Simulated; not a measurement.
With LDA (plane waves, PAW), BaTe in the rock salt structure (Fm-3m) relaxes to a = 6.866 Å. Ba has 6 nearest neighbours from 3.43 Å (octahedral); Te has 6 nearest neighbours from 3.43 Å (octahedral). Its formation energy from the elements is -1.81 eV/atom, with no fitted shifts.

The Kohn–Sham gap is 1.36 eV (indirect). The valence maximum lies at Γ and the conduction minimum at X (3 equivalent valleys). The electron mass is 0.25, 0.25, 1.3 mₑ (principal values).

The bulk modulus is 35.3 GPa. The relaxed-ion elastic constants in GPa are C11 = 87.6, C12 = 9.2, C44 = 11.3. The elastic constants imply a Debye temperature near 181 K. Without the LO–TO term the highest mode at Γ lies at 100 cm^-1.

Measured, for comparison: gap (eV) 3.08 [optical gap; below room temperature; 113 K; as given in M J Lucero, T M Henderson, G E Scuseria, Journal of Physics Condensed Matter (2012), arXiv:1111.4515] against 1.36 (no spin–orbit coupling); a (Å) 7.007 [room temperature; as given in M J Lucero, T M Henderson, G E Scuseria, Journal of Physics Condensed Matter (2012), arXiv:1111.4515] against 6.866. The calculation is for a static lattice.

Symmetry was held in the LDA relaxation. The references are the lowest solids computed at this level, not always the standard phases. Spin–orbit coupling is left out wherever it is not named.

Potentials: the later of the program's two PAW sets.
